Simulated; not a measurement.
# AlMgH2 (quartet): correlated methods under varied settings at scale of all distances = 2.421

What do other methods and options give for AlMgH2 (quartet) at this geometry, and how long do they take?

Computed with an electronic-structure code, Gaussian basis. Level: the settings change from run to run.

16 further runs of the same task are left out: 15 that didn't finish, 1 set aside as unsound or not needed. Runs told in other sessions of the task aren't counted.

### Step 1. The system

The geometry derives from a PBE0/def2-TZVP stationary point (not a proven minimum). All distances are scaled together.

4 atoms, charge 0, spin multiplicity 4.

Atoms are counted from 1 here; the program's logs count them from 0.

No contacts short enough for the rule that draws bonds.

Geometry (Å):

```
Al    0.00000    0.13603    2.95589
Mg    0.00000   -0.00343   -3.56214
H     0.00000   -0.79220    6.67972
H     0.00000   -2.76672    0.08973
```

### Step 2. NEVPT4(SD)(3,4)/6-31G

The input, in.yaml:

```yaml
crystal:
  periodic: [false, false, false]
  atoms:
    - {symbol: Al, position_ang: [0.000000, 0.136034, 2.955891]}
    - {symbol: Mg, position_ang: [0.000000, -0.003425, -3.562135]}
    - {symbol: H, position_ang: [0.000000, -0.792204, 6.679716]}
    - {symbol: H, position_ang: [0.000000, -2.766716, 0.089735]}
basis:
  gaussian: {orbitals: 6-31G}
magnetization: {spin_polarized: false, initial_magnetization: 3}
correlation: {method: fic_nevpt4_sd, electrons: valence, active_space: {window: {electrons: 3, orbitals: 4}}}
```

On the command line:

```console
dft run in.yaml --threads 1 --pin off --events-out ev --progress --plain --max-ram 2393MiB
```

Standard output:

```text
Functional definition: HF
  name "HF"
  cite "Fock, Z. Phys. 61, 126 (1930) doi:10.1007/BF01340294"
  parent pbe
  exchange = exact_x
  correlation = 0
336 factors; integrals over basis functions are off by at most 2.9e-4 eV
mean field evaluation 1: about -12038.7185 eV, gradient 6.7e0 eV
mean field evaluation 2: about -12038.7193 eV, gradient 6.7e0 eV
mean field evaluation 4: about -12039.3989 eV, gradient 3.1e0 eV
mean field evaluation 8: about -12039.5754 eV, gradient 1.1e-1 eV
mean field evaluation 16: about -12038.5494 eV, gradient 4.5e0 eV
mean field evaluation 32: about -12039.5421 eV, gradient 1.3e-1 eV
mean field evaluation 64: about -12039.5584 eV, gradient 4.4e-1 eV
mean field evaluation 96: about -12039.5100 eV, gradient 9.2e-1 eV
mean field evaluation 128: about -12039.5523 eV, gradient 4.0e-2 eV
mean field -12039.57283285 eV, -442.4461408918 hartree, gradient 1.0e-6 eV, S^2 3.750000; 10 other end points of the search recorded, 0 dependent functions left out
reference -12039.57283285 eV, -442.4461408918 hartree; 15, 12 occupied and 15, 18 virtual orbitals, 336 factors
state -12039.57283285 eV, -442.4461408918 hartree
state -12039.57283285 eV, -442.4461408918 hartree; corrected -12041.23383308 eV, -442.5071815242 hartree
WARN: 1 active orbitals are nearly empty or full. The corrections depend on them more than the energy does, and are more stable in an active space without them
Total energy: -12041.23383308 eV, -442.5071815242 hartree
```

Run time: 1.7 s. Hardware: 1 thread of AMD EPYC 7B13, shared host.

From the report: 3 determinants; active occupations 1.00, 1.00, 1.00, 0.00. The report marks this result as in doubt.

### Step 3. BCCD on UHF/6-31++G**

The input, in.yaml:

```yaml
crystal:
  periodic: [false, false, false]
  atoms:
    - {symbol: Al, position_ang: [0.000000, 0.136034, 2.955891]}
    - {symbol: Mg, position_ang: [0.000000, -0.003425, -3.562135]}
    - {symbol: H, position_ang: [0.000000, -0.792204, 6.679716]}
    - {symbol: H, position_ang: [0.000000, -2.766716, 0.089735]}
basis:
  gaussian: {orbitals: "6-31++G**"}
magnetization: {spin_polarized: true, initial_magnetization: 3}
correlation: {method: bccd, electrons: outside_noble_gas}
```

Same command.

Standard output, shortened:

```text
Functional definition: HF
  name "HF"
  cite "Fock, Z. Phys. 61, 126 (1930) doi:10.1007/BF01340294"
  parent pbe
[...]
467 factors; integrals over basis functions are off by at most 6.0e-4 eV
[...]
mean field -12039.69256110 eV, -442.4505408238 hartree, gradient 3.9e-6 eV, S^2 3.758422; 25 other end points of the search recorded, 0 dependent functions left out
determinant -12039.69256110 eV, -442.4505408238 hartree, with singles and doubles -12041.81537838 eV, -442.5285529199 hartree
determinant -12039.66471894 eV, -442.4495176430 hartree, with singles and doubles -12041.79222007 eV, -442.5277018677 hartree
determinant -12039.60186482 eV, -442.4472077969 hartree, with singles and doubles -12041.73502153 eV, -442.5255998600 hartree
determinant -12037.95112877 eV, -442.3865443659 hartree, with singles and doubles -12039.29311319 eV, -442.4358613838 hartree
[...]
determinant -12036.37692531 eV, -442.3286934559 hartree, with singles and doubles -12038.54468624 eV, -442.4083572008 hartree
determinant -12039.69256110 eV, -442.4505408238 hartree, with singles and doubles -12041.81541854 eV, -442.5285543959 hartree
determinant -12039.66471894 eV, -442.4495176430 hartree, with singles and doubles -12041.79201320 eV, -442.5276942654 hartree
determinant -12039.60186482 eV, -442.4472077969 hartree, with singles and doubles -12041.73519576 eV, -442.5256062629 hartree
10 core orbitals not correlated: weight in the atoms' cores, before any rotation towards them, 1.000 or more for the frozen orbitals, at most 0.000 for the correlated occupied ones
reference -12039.69256110 eV, -442.4505408238 hartree; 5, 2 occupied and 43, 46 virtual orbitals, 467 factors
second order -1.41366429 eV of doubles, -0.00000000 eV of singles
cycle   1  -2.12289827 eV  change   -4.1e-5 eV  update   1.9e-3
[...]
cycle   7  -2.12143278 eV  change   -3.4e-6 eV  update   5.8e-6
Total energy: -12041.81399388 eV, -442.5285020404 hartree
```

Wall time 13 s (1 thread of AMD EPYC 7B13, shared host).

From the report: ⟨S²⟩ of the determinant 3.758 (pure quartet: 3.75); correlation -2.1214 eV; largest double amplitude 0.08.

### Step 4. CCSD(T)/def2-SVP

Changes to in.yaml since step 3:

```diff
@@ -8,4 +8,5 @@
 basis:
-  gaussian: {orbitals: "6-31++G**"}
+  gaussian: {orbitals: def2-SVP}
 magnetization: {spin_polarized: true, initial_magnetization: 3}
-correlation: {method: bccd, electrons: outside_noble_gas}
+hamiltonian: {xc: {name: PBE0}}
+correlation: {method: ccsd_t, electrons: all, diis_vectors: 2}
```

Same command.

Standard output, shortened:

```text
Functional definition: PBE0
  name "PBE0"
  cite "Adamo & Barone, J. Chem. Phys. 110, 6158 (1999) doi:10.1063/1.478522"
  cite "Perdew, Burke & Ernzerhof, Phys. Rev. Lett. 77, 3865 (1996) doi:10.1103/PhysRevLett.77.3865"
  parent pbe
[...]
410 factors; integrals over basis functions are off by at most 4.0e-4 eV
[...]
mean field -12056.15966214 eV, -443.0556956250 hartree, gradient 1.8e-8 eV, S^2 3.753586; 7 other end points of the search recorded, 0 dependent functions left out
reference -12036.10993323 eV, -442.3188816778 hartree; 15, 12 occupied and 31, 34 virtual orbitals, 410 factors
second order -1.77957768 eV of doubles, -0.08475642 eV of singles
cycle   1  -2.24918837 eV  change   -3.9e-1 eV  update   8.3e-2
[...]
cycle  13  -2.52105357 eV  change   -2.3e-6 eV  update   2.4e-5
perturbative correction -0.03484215 eV, -0.0012804254 hartree
Total energy: -12038.66582895 eV, -442.4128091132 hartree
```

Run time: 9 s. Hardware: 1 thread of AMD EPYC 7B13, shared host.

From the report: ⟨S²⟩ of the determinant 3.754 (pure quartet: 3.75); correlation -2.5559 eV; T1 0.006; largest double amplitude 0.13. The orbitals are Kohn-Sham ones, so correlation energy and T1 don't compare with those on Hartree-Fock orbitals.

### Step 5. BCCD on ROHF/6-31G

The input, in.yaml:

```yaml
crystal:
  periodic: [false, false, false]
  atoms:
    - {symbol: Al, position_ang: [0.000000, 0.136034, 2.955891]}
    - {symbol: Mg, position_ang: [0.000000, -0.003425, -3.562135]}
    - {symbol: H, position_ang: [0.000000, -0.792204, 6.679716]}
    - {symbol: H, position_ang: [0.000000, -2.766716, 0.089735]}
basis:
  gaussian: {orbitals: 6-31G}
magnetization: {spin_polarized: false, initial_magnetization: 3}
correlation: {method: bccd, electrons: all}
scf: {omitted_lower_state_checks: [cluster_reference]}
```

Same command.

Standard output, shortened:

```text
Functional definition: HF
  name "HF"
  cite "Fock, Z. Phys. 61, 126 (1930) doi:10.1007/BF01340294"
  parent pbe
[...]
336 factors; integrals over basis functions are off by at most 2.9e-4 eV
[...]
mean field -12039.57283285 eV, -442.4461408918 hartree, gradient 1.0e-6 eV, S^2 3.750000; 10 other end points of the search recorded, 0 dependent functions left out
reference -12039.57283285 eV, -442.4461408918 hartree; 15, 12 occupied and 15, 18 virtual orbitals, 336 factors
second order -1.12971777 eV of doubles, -0.00096151 eV of singles
cycle   1  -1.53304138 eV  change   -4.0e-1 eV  update   9.1e-2
[...]
cycle  11  -1.83882733 eV  change    1.9e-5 eV  update   2.7e-5
Total energy: -12041.41166019 eV, -442.5137165499 hartree
Checks for a lower state left out: cluster_reference
```

It took 1.3 s on 1 thread of AMD EPYC 7B13, shared host.

From the report: correlation -1.8388 eV; largest double amplitude 0.12.

### Step 6. CCSD(T)/6-31G

Changes to in.yaml since step 5:

```diff
@@ -9,4 +9,5 @@
   gaussian: {orbitals: 6-31G}
-magnetization: {spin_polarized: false, initial_magnetization: 3}
-correlation: {method: bccd, electrons: all}
+magnetization: {spin_polarized: true, initial_magnetization: 3}
+hamiltonian: {xc: {name: r2SCAN}}
+correlation: {method: ccsd_t, electrons: outside_noble_gas}
 scf: {omitted_lower_state_checks: [cluster_reference]}
```

Same command.

Standard output, shortened:

```text
Functional definition: r2SCAN
  name "r2SCAN"
  cite "Furness, Kaplan, Ning, Perdew & Sun, J. Phys. Chem. Lett. 11, 8208 (2020) doi:10.1021/acs.jpclett.0c02405"
  cite "Furness, Kaplan, Ning, Perdew & Sun, J. Phys. Chem. Lett. 11, 9248 (2020) doi:10.1021/acs.jpclett.0c03077"
  parent r2scan
[...]
336 factors; integrals over basis functions are off by at most 2.9e-4 eV
[...]
mean field -12063.58189602 eV, -443.3284576893 hartree, gradient 6.8e-6 eV, S^2 3.751667; 12 other end points of the search recorded, 0 dependent functions left out
10 core orbitals not correlated: weight in the atoms' cores, before any rotation towards them, 1.000 or more for the frozen orbitals, at most 0.000 for the correlated occupied ones
reference -12039.47613195 eV, -442.4425871990 hartree; 5, 2 occupied and 15, 18 virtual orbitals, 336 factors
second order -0.96197726 eV of doubles, -0.03187378 eV of singles
cycle   1  -1.40950189 eV  change   -4.2e-1 eV  update   9.2e-2
[...]
cycle  14  -1.72445164 eV  change    3.4e-6 eV  update   5.0e-6
perturbative correction -0.00327912 eV, -0.0001205053 hartree
Total energy: -12041.20386271 eV, -442.5060801333 hartree
Checks for a lower state left out: cluster_reference
```

Wall time 21 s (1 thread of AMD EPYC 7B13, shared host).

From the report: ⟨S²⟩ of the determinant 3.752 (pure quartet: 3.75); correlation -1.7277 eV; T1 0.021; largest double amplitude 0.12. The orbitals are Kohn-Sham ones, so correlation energy and T1 don't compare with those on Hartree-Fock orbitals.

### Step 7. All runs side by side

Where basis and cores are those of an earlier FCI/6-31G run (-12041.2604 eV), and the records show the same count of frozen orbitals and kind of state, the miss against it is given; a blank cell means that this couldn't be shown. † marks a result that the program doubts.

```csv
level,correlated,functions,energy (eV),from FCI (meV),time
"NEVPT4(SD)(3,4)/6-31G †",valence,30,-12041.2338,,1.7 s
BCCD on UHF/6-31++G**,outside noble gas,58,-12041.8140,,13 s
CCSD(T)/def2-SVP (on PBE0 orbitals),all,46,-12038.6658,,9 s
BCCD on ROHF/6-31G,all,30,-12041.4117,,1.3 s
CCSD(T)/6-31G (on r2SCAN orbitals),outside noble gas,30,-12041.2039,56.6,21 s
```

### Step 8. Results

```
quantity                                     value
    runs                                         5
quickest                 BCCD on ROHF/6-31G, 1.3 s
 slowest  CCSD(T)/6-31G (on r2SCAN orbitals), 21 s
```

What this shows: Total energies in different bases, with other cores or another treatment of relativity can't be set against each other. CCSD(T)/6-31G (on r2SCAN orbitals) took 16 times as long as BCCD on ROHF/6-31G; the jobs differ in more than the method. Cores frozen from Kohn-Sham orbitals shift the total energy.
